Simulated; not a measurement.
**AlMe3 (C₃H₉Al): a spread of methods and bases**

Aim: run AlMe3 (C₃H₉Al) under a spread of inputs, and see what each costs and gives.

Method: the settings change from run to run; program: unnamed code, Gaussian basis.

**1. The molecule**

The structure was relaxed beforehand with PBE-D4/def2-SVP.

13 atoms, charge 0, spin multiplicity 1.

Atoms are counted from 1 here; the program's logs count them from 0.

Bond lengths: Al1–C2 1.973 Å, Al1–C6 1.973 Å, Al1–C10 1.973 Å, C2–H3 1.109 Å, C2–H4 1.113 Å, C2–H5 1.112 Å, C6–H7 1.113 Å, C6–H8 1.112 Å, C6–H9 1.109 Å, C10–H11 1.109 Å, C10–H12 1.113 Å, C10–H13 1.112 Å. Angles: C2–Al1–C6 120.0°, C2–Al1–C10 120.0°, C6–Al1–C10 120.0°, Al1–C2–H3 113.9°, Al1–C2–H4 110.7°, Al1–C2–H5 111.1°, H3–C2–H4 107.4°, H3–C2–H5 107.7°, H4–C2–H5 105.6°, Al1–C6–H7 110.6°, Al1–C6–H8 111.1°, Al1–C6–H9 113.9°, H7–C6–H8 105.6°, H7–C6–H9 107.4°, H8–C6–H9 107.7°, Al1–C10–H11 114.0°, Al1–C10–H12 110.7°, Al1–C10–H13 111.0° and more.

**2. PBE/def2-SVPD**

This run has D3(BJ) with three-body dispersion.

The input, in.yaml:

```yaml
crystal:
  periodic: [false, false, false]
  atoms:
    - {symbol: Al, position_ang: [-0.000260, 0.000415, -0.009458]}
    - {symbol: C, position_ang: [1.973042, -0.021517, -0.015608]}
    - {symbol: H, position_ang: [2.410818, -1.039970, -0.059671]}
    - {symbol: H, position_ang: [2.374804, 0.474889, 0.895734]}
    - {symbol: H, position_ang: [2.378156, 0.557465, -0.874637]}
    - {symbol: C, position_ang: [-0.968312, 1.719846, -0.005414]}
    - {symbol: H, position_ang: [-1.580499, 1.823257, 0.918115]}
    - {symbol: H, position_ang: [-1.689633, 1.775768, -0.850224]}
    - {symbol: H, position_ang: [-0.307362, 2.608727, -0.067212]}
    - {symbol: C, position_ang: [-1.005055, -1.697878, 0.011560]}
    - {symbol: H, position_ang: [-2.106728, -1.570010, -0.016058]}
    - {symbol: H, position_ang: [-0.760084, -2.289009, 0.921929]}
    - {symbol: H, position_ang: [-0.718885, -2.342002, -0.849045]}
basis:
  gaussian: {orbitals: def2-SVPD}
hamiltonian: {xc: {name: PBE}, dispersion: d3bjatm}
scf: {omitted_lower_state_checks: [starts]}
output: {forces: true}
```

Started as:

```console
dft run in.yaml --threads 4 --pin off --events-out ev --progress --plain --max-ram 3916MiB
```

Standard output:

```text
Functional definition: PBE
  name "PBE"
  cite "Perdew, Burke & Ernzerhof, Phys. Rev. Lett. 77, 3865 (1996) doi:10.1103/PhysRevLett.77.3865"
  parent pbe
  parameter kappa = 0.804
  parameter beta = 0.06672455060314922
  exchange = pbe_x(kappa = kappa, mu = beta*pi^2/3)
  correlation = pbe_c(beta = beta)
these checks for a lower state are left out or cut short: starts
1312 factors; their error is unknown
mean field evaluation 1: about -9821.4791 eV, gradient 9.2e1 eV
mean field evaluation 2: about -9793.0385 eV, gradient 1.3e2 eV
mean field evaluation 4: about -9842.4653 eV, gradient 3.7e0 eV
mean field evaluation 8: about -9842.5115 eV, gradient 5.5e-2 eV
mean field evaluation 16: about -9842.4410 eV, gradient 3.7e-5 eV
mean field -9842.44103374 eV, -361.7030365437 hartree, gradient 3.7e-5 eV, S^2 0.000000; 0 other end points of the search recorded, 0 dependent functions left out
the calculation of the forces begins
reference -9842.44109533 eV, -361.7030388071 hartree; 20, 20 occupied and 136, 136 virtual orbitals, 1312 factors
Total energy: -9842.65142384 eV, -361.7107682374 hartree
Atom 0 at    -0.000260     0.000415    -0.009458 Å, force     0.001304    -0.000587    -0.002443 eV/Å
Atom 1 at     1.973042    -0.021517    -0.015608 Å, force     0.015275     0.003590     0.002352 eV/Å
Atom 2 at     2.410818    -1.039970    -0.059671 Å, force    -0.008366     0.044385     0.002405 eV/Å
Atom 3 at     2.374804     0.474889     0.895734 Å, force    -0.005414    -0.021575    -0.040108 eV/Å
Atom 4 at     2.378156     0.557465    -0.874637 Å, force    -0.005316    -0.025364     0.036171 eV/Å
Atom 5 at    -0.968312     1.719846    -0.005414 Å, force    -0.011356     0.011212     0.002958 eV/Å
Atom 6 at    -1.580499     1.823257     0.918115 Å, force     0.019548     0.007148    -0.040371 eV/Å
Atom 7 at    -1.689633     1.775768    -0.850224 Å, force     0.023779     0.009715     0.035041 eV/Å
Atom 8 at    -0.307362     2.608727    -0.067212 Å, force    -0.033616    -0.029992     0.003315 eV/Å
Atom 9 at    -1.005055    -1.697878     0.011560 Å, force    -0.002924    -0.015706     0.001444 eV/Å
Atom 10 at    -2.106728    -1.570010    -0.016058 Å, force     0.043367    -0.013248     0.002005 eV/Å
Atom 11 at    -0.760084    -2.289009     0.921929 Å, force    -0.017109     0.014170    -0.039536 eV/Å
Atom 12 at    -0.718885    -2.342002    -0.849045 Å, force    -0.019172     0.016252     0.036765 eV/Å
Dipole moment:    -0.000006     0.000012    -0.000067 e Å
Checks for a lower state left out: starts
```

Wall time 1.8 s (4 threads of Arm Neoverse V1, shared host).

Largest force 0.046 eV/Å, dipole 0.00 D.

**3. PBE0/def2-SVPD**

Options: multiplicity 3.

in.yaml: that of step 2 with these lines changed.

```diff
@@ -18,4 +18,4 @@
   gaussian: {orbitals: def2-SVPD}
-hamiltonian: {xc: {name: PBE}, dispersion: d3bjatm}
+magnetization: {spin_polarized: true, initial_magnetization: 2}
+hamiltonian: {xc: {name: PBE0}}
 scf: {omitted_lower_state_checks: [starts]}
-output: {forces: true}
```

Same command.

Standard output:

```text
Functional definition: PBE0
  name "PBE0"
  cite "Adamo & Barone, J. Chem. Phys. 110, 6158 (1999) doi:10.1063/1.478522"
  cite "Perdew, Burke & Ernzerhof, Phys. Rev. Lett. 77, 3865 (1996) doi:10.1103/PhysRevLett.77.3865"
  parent pbe
  parameter a = 0.25
  parameter kappa = 0.804
  parameter beta = 0.06672455060314922
  exchange = (1 - a)*pbe_x(kappa = kappa, mu = beta*pi^2/3) + a*exact_x
  correlation = pbe_c(beta = beta)
these checks for a lower state are left out or cut short: starts
1328 factors; their error is unknown
mean field evaluation 1: about -9827.8128 eV, gradient 4.4e1 eV
mean field evaluation 2: about -9822.0117 eV, gradient 5.1e1 eV
mean field evaluation 4: about -9838.3178 eV, gradient 3.8e0 eV
mean field evaluation 8: about -9838.5301 eV, gradient 3.0e-1 eV
mean field evaluation 16: about -9838.5713 eV, gradient 3.9e-2 eV
mean field evaluation 32: about -9838.5714 eV, gradient 1.4e-5 eV
mean field -9838.57139216 eV, -361.5608298387 hartree, gradient 7.4e-6 eV, S^2 2.004288; 0 other end points of the search recorded, 0 dependent functions left out
reference -9838.57143528 eV, -361.5608314234 hartree; 21, 19 occupied and 135, 137 virtual orbitals, 1328 factors
Total energy: -9838.57143528 eV, -361.5608314234 hartree
Checks for a lower state left out: starts
```

Wall time 8.5 s (4 threads of Arm Neoverse V1, shared host); peak memory 0.62 GiB.

⟨S²⟩ 2.004.

**4. r2SCAN0/def2-mTZVPP**

Set apart from the defaults: a grid of angular degree 47, finite nuclei, D4 dispersion, the search for lower states set to off.

in.yaml: that of step 3 with these lines changed.

```diff
@@ -17,5 +17,4 @@
 basis:
-  gaussian: {orbitals: def2-SVPD}
-magnetization: {spin_polarized: true, initial_magnetization: 2}
-hamiltonian: {xc: {name: PBE0}}
-scf: {omitted_lower_state_checks: [starts]}
+  gaussian: {orbitals: def2-mTZVPP, final_grid: {core_spheres: 20, valence_spheres: 16, degree: 47}, nuclear_model: gaussian}
+hamiltonian: {xc: {name: r2SCAN0}, dispersion: d4}
+scf: {lower_state_search: off}
```

The command is unchanged.

Standard output:

```text
Functional definition: r2SCAN0
  name "r2SCAN0"
  cite "Bursch, Neugebauer, Ehlert & Grimme, J. Chem. Phys. 156, 134105 (2022) doi:10.1063/5.0086040"
  cite "Furness, Kaplan, Ning, Perdew & Sun, J. Phys. Chem. Lett. 11, 8208 (2020) doi:10.1021/acs.jpclett.0c02405"
  cite "Furness, Kaplan, Ning, Perdew & Sun, J. Phys. Chem. Lett. 11, 9248 (2020) doi:10.1021/acs.jpclett.0c03077"
  parent r2scan
  parameter a = 0.25
  parameter k0 = 0.174
  parameter k1 = 0.065
  parameter a1 = 4.9479
  exchange = (1 - a)*r2scan_x(k0 = k0, k1 = k1, a1 = a1) + a*exact_x
  correlation = r2scan_c
these checks for a lower state are left out or cut short: stability, starts, cluster_reference, orbital_swaps, neighbouring_geometries, increment
1325 factors; their error is unknown
mean field evaluation 1: about -9842.0432 eV, gradient 7.1e1 eV
mean field evaluation 2: about -9841.4298 eV, gradient 6.8e1 eV
mean field evaluation 4: about -9853.2462 eV, gradient 3.9e-1 eV
mean field evaluation 8: about -9853.2951 eV, gradient 8.6e-3 eV
mean field -9853.29508895 eV, -362.1019157157 hartree, gradient 3.1e-6 eV, S^2 0.000000; 0 other end points of the search recorded, 0 dependent functions left out
reference -9853.29509828 eV, -362.1019160584 hartree; 20, 20 occupied and 104, 104 virtual orbitals, 1325 factors
Total energy: -9853.35652768 eV, -362.1041735474 hartree
Checks for a lower state left out: stability, starts, cluster_reference, orbital_swaps, neighbouring_geometries, increment
```

Run time: 1.4 s. Hardware: 4 threads of Arm Neoverse V1, shared host.

**5. B2GP-PLYP/6-31++G****

Set apart from the defaults: multiplicity 3, coordinates scaled by 1.05.

The input, in.yaml:

```yaml
crystal:
  periodic: [false, false, false]
  atoms:
    - {symbol: Al, position_ang: [-0.000273, 0.000435, -0.009930]}
    - {symbol: C, position_ang: [2.071694, -0.022593, -0.016389]}
    - {symbol: H, position_ang: [2.531359, -1.091968, -0.062655]}
    - {symbol: H, position_ang: [2.493544, 0.498633, 0.940521]}
    - {symbol: H, position_ang: [2.497063, 0.585338, -0.918369]}
    - {symbol: C, position_ang: [-1.016728, 1.805838, -0.005685]}
    - {symbol: H, position_ang: [-1.659524, 1.914420, 0.964021]}
    - {symbol: H, position_ang: [-1.774115, 1.864557, -0.892735]}
    - {symbol: H, position_ang: [-0.322730, 2.739163, -0.070573]}
    - {symbol: C, position_ang: [-1.055308, -1.782772, 0.012138]}
    - {symbol: H, position_ang: [-2.212065, -1.648510, -0.016861]}
    - {symbol: H, position_ang: [-0.798088, -2.403460, 0.968025]}
    - {symbol: H, position_ang: [-0.754829, -2.459102, -0.891498]}
basis:
  gaussian: {orbitals: "6-31++G**"}
magnetization: {spin_polarized: true, initial_magnetization: 2}
hamiltonian: {xc: {name: B2GP-PLYP}}
output: {forces: true}
```

The command is unchanged.

Standard output:

```text
Functional definition: B2GP-PLYP
  name "B2GP-PLYP"
  cite "Karton, Tarnopolsky, Lamère, Schatz & Martin, J. Phys. Chem. A 112, 12868 (2008) doi:10.1021/jp801805p"
  cite "Becke, Phys. Rev. A 38, 3098 (1988) doi:10.1103/PhysRevA.38.3098"
  cite "Lee, Yang & Parr, Phys. Rev. B 37, 785 (1988) doi:10.1103/PhysRevB.37.785"
  parameter a = 0.65
  parameter c = 0.36
  exchange = (1 - a)*b88_x + a*exact_x
  correlation = (1 - c)*lyp_c + c*(mp2_os + mp2_ss)
1198 factors; integrals over basis functions are off by at most 1.3e-3 eV
mean field evaluation 1: about -9825.7188 eV, gradient 3.7e1 eV
mean field evaluation 2: about -9825.7550 eV, gradient 3.7e1 eV
mean field evaluation 4: about -9833.1291 eV, gradient 2.4e0 eV
mean field evaluation 8: about -9833.2352 eV, gradient 2.6e-1 eV
mean field evaluation 16: about -9833.6728 eV, gradient 1.1e0 eV
mean field evaluation 32: about -9833.8269 eV, gradient 1.1e-5 eV
mean field evaluation 64: about -9833.8266 eV, gradient 9.6e-5 eV
mean field -9833.82687693 eV, -361.3864721201 hartree, gradient 1.1e-6 eV, S^2 2.006850; 5 other end points of the search recorded, 0 dependent functions left out
8 core orbitals not correlated: weight in the atoms' cores, before any rotation towards them, 1.000 or more for the frozen orbitals, at most 0.000 for the correlated occupied ones
reference -9833.82706601 eV, -361.3864790683 hartree; 13, 11 occupied and 113, 115 virtual orbitals, 1198 factors
second order -16.27476278 eV of doubles, -0.00000000 eV of singles
the calculation of the forces begins
Total energy: -9839.68598061 eV, -361.6017902086 hartree
Atom 0 at    -0.000273     0.000435    -0.009930 Å, force     0.518044    -2.433167    -0.190665 eV/Å
Atom 1 at     2.071694    -0.022593    -0.016389 Å, force     2.749049     1.427243     0.117849 eV/Å
Atom 2 at     2.531359    -1.091968    -0.062655 Å, force    -1.409809     1.669034     0.053533 eV/Å
Atom 3 at     2.493544     0.498633     0.940521 Å, force    -0.818660    -1.025119    -1.697463 eV/Å
Atom 4 at     2.497063     0.585338    -0.918369 Å, force    -0.847784    -1.192436     1.590389 eV/Å
Atom 5 at    -1.016728     1.805838    -0.005685 Å, force    -2.677811     4.200841     0.153079 eV/Å
Atom 6 at    -1.659524     1.914420     0.964021 Å, force     1.482420    -0.705132    -1.522936 eV/Å
Atom 7 at    -1.774115     1.864557    -0.892735 Å, force     1.700758    -0.678018     1.354615 eV/Å
Atom 8 at    -0.322730     2.739163    -0.070573 Å, force    -0.746896    -2.158162     0.085147 eV/Å
Atom 9 at    -1.055308    -1.782772     0.012138 Å, force    -0.952728    -1.496485     0.126893 eV/Å
Atom 10 at    -2.212065    -1.648510    -0.016861 Å, force     2.051520    -0.274579     0.044722 eV/Å
Atom 11 at    -0.798088    -2.403460     0.968025 Å, force    -0.501013     1.262321    -1.586494 eV/Å
Atom 12 at    -0.754829    -2.459102    -0.891498 Å, force    -0.547090     1.403660     1.471331 eV/Å
Dipole moment:    -0.130628     0.534560     0.040823 e Å
```

Wall time 33 s (4 threads of Arm Neoverse V1, shared host); peak memory 0.82 GiB.

Largest force 4.984 eV/Å, dipole 2.65 D, ⟨S²⟩ 2.007.

**6. All runs side by side**

```
              level  charge  multiplicity  geometry  functions  energy (eV)   time
      PBE/def2-SVPD       0             1   relaxed        156    -9842.651  1.8 s
     PBE0/def2-SVPD       0             3   relaxed        156    -9838.571  8.5 s
r2SCAN0/def2-mTZVPP       0             1   relaxed        124    -9853.357  1.4 s
B2GP-PLYP/6-31++G**       0             3    scaled        134    -9839.686   33 s
```

**7. Outcome**

| quantity | value |
| --- | --- |
| runs | 4 |
| quickest | r2SCAN0/def2-mTZVPP, 1.4 s |
| slowest | B2GP-PLYP/6-31++G**, 33 s |
| spread of total energies, same state and geometry | 10.7 eV |

B2GP-PLYP/6-31++G** took 23 times as long as r2SCAN0/def2-mTZVPP. The jobs differ in tasks and options as well as level. The totals spread over 11 eV; they can't be compared across methods or bases. At the PBE-D4/def2-SVP geometry and in the same state, the sound runs without point charges leave forces up to 0.05 eV/Å (PBE/def2-SVPD).
